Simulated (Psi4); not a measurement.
# CH2ClF (chlorofluoromethane): a chain of runs

We compute a geometry optimisation (PBE-D4/6-31G), then the harmonic vibrations of CH2ClF (chlorofluoromethane). 

The calculation is run with Psi4 1.11.

**Measured values to compare with.**

From NIST CCCBDB, for the gas: dipole moment 1.82 D.

The runs below are set against these values where they give the same quantity.

## (1) The structure to begin with

CH2ClF: 5 atoms, total charge 0, spin state singlet. As SMILES, `FCCl`. The shape is that of a PBE0-D4/def2-TZVP optimisation. The run starts from this shape.

Bond lengths: F1–C2 1.355 Å, C2–Cl3 1.766 Å, C2–H4 1.089 Å, C2–H5 1.089 Å. Angles: F1–C2–Cl3 110.5°, F1–C2–H4 109.3°, F1–C2–H5 109.3°, Cl3–C2–H4 107.8°, Cl3–C2–H5 107.8°, H4–C2–H5 112.3°.

## (2) A geometry optimisation at PBE-D4/6-31G (density fitting) (run 1)

Input file input.in:

```
memory 1.6 GB

molecule geom {
  0 1
  F
  C 1 1.354563
  Cl 2 1.766415 1 110.48425
  H 2 1.089325 1 109.25586 3 -118.39153
  H 2 1.089323 4 112.30057 1 121.38929
}

set {
  basis 6-31G
  reference rks
  geom_maxiter 60
}

optimize('pbe-d4')
```

Run with:

```sh
$ psi4 -i input.in -o input.out -n 1
```

input.out, cut to the lines that bear on the results:

```text
[...]
  Running in c1 symmetry.
[...]
  Nuclear repulsion =  101.669878363896174
[...]
  Multiplicity = 1
[...]
  Nalpha       = 17
  Nbeta        = 17
[...]
    Number of basis functions: 35
[...]
   @DF-RKS iter   1:  -598.87240997842150   -8.14232e-02   9.54680e-03 DIIS/ADIIS
[...]
   @DF-RKS iter   7:  -598.93569663357130   -7.95808e-13   2.40721e-09 DIIS
[...]
    Orbital Energies [Eh]
    ---------------------
    Doubly Occupied:
       1A   -100.661926     2A    -24.283998     3A    -10.043327
       4A     -9.178609     5A     -7.005008     6A     -6.991963
       7A     -6.991111     8A     -1.115669     9A     -0.781709
      10A     -0.629561    11A     -0.472974    12A     -0.464817
      13A     -0.425827    14A     -0.321023    15A     -0.320685
      16A     -0.281323    17A     -0.269843
[...]
  @DF-RKS Final Energy:  -598.93569663357130
   => Energetics <=
    Nuclear Repulsion Energy =             97.1186464852716114
    One-Electron Energy =               -1020.0569493667427423
    Two-Electron Energy =                 368.4973177305091099
    DFT Exchange-Correlation Energy =     -44.4925268775937610
    Empirical Dispersion Energy =          -0.0021846050155573
    VV10 Nonlocal Energy =                  0.0000000000000000
    Total Energy =                       -598.9356966335712968
[...]
 Multipole Moments:
 ------------------------------------------------------------------------------------
     Multipole            Electronic (a.u.)      Nuclear  (a.u.)        Total (a.u.)
 ------------------------------------------------------------------------------------
 L = 1.  Multiply by 2.5417464519 to convert [e a0] to [Debye]
 Dipole X            :          0.0000000           -0.0000000           -0.0000000
 Dipole Y            :         -1.6919328            2.4986264            0.8066936
 Dipole Z            :         -1.0206934            1.4450468            0.4243534
 Magnitude           :                                                    0.9114990
[...]
  -Total Gradient:
     Atom            X                  Y                   Z
    ------   -----------------  -----------------  -----------------
       1       -0.000000001798     0.000069851044    -0.000039912348
       2        0.000000003599    -0.000027596563     0.000241698863
       3       -0.000000001387     0.000021922537    -0.000064095240
       4       -0.000027978903     0.000022107763     0.000009155519
       5        0.000027978482     0.000022110231     0.000009157117
[...]
    Final optimized geometry and variables:
    Molecular point group: c1
    Full point group: C1
    Geometry (in Angstrom), charge = 0, multiplicity = 1:
    F
    C             1    1.408412
    CL            2    1.876540      1  109.989454
    H             2    1.096477      1  109.990316      3 -116.758858
    H             2    1.096477      4  114.092916      1  124.136470
    Psi4 run time: 0:00:11.91
[...]
```

On the terminal:

```text
Optimizer: Optimization complete!
```

It took 13 s on 1 thread of Intel Xeon 6975P-C (Granite Rapids), shared host; peak memory 0.33 GiB.

Step by step:

```csv
step,energy from the first frame kept (eV),largest force (eV/Å)
0,0.0000,2.5552
1,-0.1685,0.7672
2,-0.1775,0.3679
3,-0.1800,0.1508
4,-0.1806,0.0623
5,-0.1806,0.0347
6,-0.1806,0.0125
```

After the run. Bond lengths: F1–C2 1.408 Å, C2–Cl3 1.877 Å, C2–H4 1.096 Å, C2–H5 1.096 Å. Angles: F1–C2–Cl3 110.0°, F1–C2–H4 110.0°, F1–C2–H5 110.0°, Cl3–C2–H4 106.3°, Cl3–C2–H5 106.3°, H4–C2–H5 114.1°.

## (3) Vibrational wavenumbers at PBE-D4/6-31G (density fitting) (run 2)

Input file job.py:

```python
import psi4

psi4.set_memory(1600000000)
psi4.set_num_threads(1)
psi4.set_output_file('run.log', False)

geom = psi4.geometry("""
0 1
F     -0.976508     0.616285     0.818419
C      0.119403     0.126353     0.081825
Cl    -0.433882    -1.276750    -1.034678
H      0.868167    -0.297861     0.761279
H      0.507726     0.910612    -0.578784
symmetry c1
""")

psi4.set_options({
    'basis': '6-31G',
    'reference': 'rks',
    't': 298.15,
    'rotational_symmetry_number': 1,
})

e, wfn = psi4.frequencies("PBE-D4", molecule=geom, return_wfn=True)
print('E =', round(e, 9))
print('wavenumbers / cm^-1:', wfn.frequencies().np.round(1))
for k in ('ZPVE', 'ENTHALPY', 'GIBBS FREE ENERGY'):
    print(f'{k}: {psi4.variable(k):.8f} Eh')
```

Run with:

```sh
$ python job.py
```

run.log, cut to the lines that bear on the results:

```text
[...]
  Running in c1 symmetry.
[...]
  Nuclear repulsion =   97.107761155601992
[...]
  Multiplicity = 1
[...]
  Nalpha       = 17
  Nbeta        = 17
[...]
    Number of basis functions: 35
[...]
   @DF-RKS iter   1:  -598.88550150124377   -2.59739e-01   8.91091e-03 ADIIS/DIIS
[...]
   @DF-RKS iter  10:  -598.93569439544706   -4.54747e-13   1.46214e-09 DIIS
[...]
  @DF-RKS Final Energy:  -598.93569439544706
   => Energetics <=
    Nuclear Repulsion Energy =             97.1092862179134357
    One-Electron Energy =               -1020.0394175954660341
    Two-Electron Energy =                 368.4883642841285223
    DFT Exchange-Correlation Energy =     -44.4917426662482143
    Empirical Dispersion Energy =          -0.0021846357747807
    VV10 Nonlocal Energy =                  0.0000000000000000
    Total Energy =                       -598.9356943954470580
[...]
  -Total Gradient:
     Atom            X                  Y                   Z
    ------   -----------------  -----------------  -----------------
       1        0.000041113463    -0.000003131104     0.000124075904
       2       -0.000428769700    -0.000266275480    -0.000194998294
       3       -0.000034259096     0.000105150036     0.000007406080
       4        0.000415376787    -0.000306288296     0.000631201201
       5        0.000192679730     0.000488440117    -0.000600881887
[...]
  ==> Harmonic Vibrational Analysis <==
[...]
  Freq [cm^-1]                 335.0174            651.2460            965.4124
[...]
  IR activ [km/mol]             2.1366             101.8622             0.0669
[...]
  Freq [cm^-1]                1022.5658           1189.7520           1328.8421
[...]
  IR activ [km/mol]            134.1591             1.4017             30.9346
[...]
  Freq [cm^-1]                1476.2607           3059.0331           3156.6982
[...]
  IR activ [km/mol]             0.0394             17.7506             14.3429
[...]
  Total E_0, Enthalpy at 0 [K]                                                         -598.90565939 [Eh]
[...]
  Total H, Enthalpy at  298.15 [K]                                                     -598.90126192 [Eh]
[...]
  Total G, Gibbs energy at  298.15 [K]                                                 -598.93156365 [Eh]
[...]
```

The script printed:

```text
Warning: used thermodynamics relations inappropriate for low-frequency modes: ['335.0174']
E = -598.935696633
wavenumbers / cm^-1: [ 335.   651.2  965.4 1022.6 1189.8 1328.8 1476.3 3059.  3156.7]
ZPVE: 0.03003725 Eh
ENTHALPY: -598.90126192 Eh
GIBBS FREE ENERGY: -598.93156365 Eh
```

Wall time 45 s (1 thread of Intel Xeon 6975P-C (Granite Rapids), shared host); peak memory 0.32 GiB.

## (4) Summary of results

| quantity | value |
| --- | --- |
| run 1, PBE-D4/6-31G: total energy at the end | -598.93570 Eh |
| run 1, PBE-D4/6-31G: dipole moment | 2.32 D |
| run 1, PBE-D4/6-31G: HOMO energy | -7.34 eV |
| run 1, PBE-D4/6-31G: LUMO energy | -1.23 eV |
| run 1, PBE-D4/6-31G: HOMO–LUMO gap | 6.12 eV |
| run 1, PBE-D4/6-31G: dispersion energy | -5.74 kJ/mol |
| run 2, PBE-D4/6-31G: lowest harmonic wavenumber | 335 cm⁻¹ |
| run 2, PBE-D4/6-31G: highest harmonic wavenumber | 3157 cm⁻¹ |
| run 2, PBE-D4/6-31G: zero-point energy | 78.9 kJ/mol |
| run 2, PBE-D4/6-31G: ideal-gas entropy at 298.15 K (symmetry number 1 as used) | 63.8 cal/(mol K) |

In words: The optimisation (run 1, PBE-D4/6-31G) took 7 steps and changed the energy by -0.181 eV. All 9 modes (run 2, PBE-D4/6-31G) are real, so the shape is a minimum at this level. Experiment gives 1.82 D for the dipole moment (NIST CCCBDB), so the computed value is 0.50 D (27 %) too high.
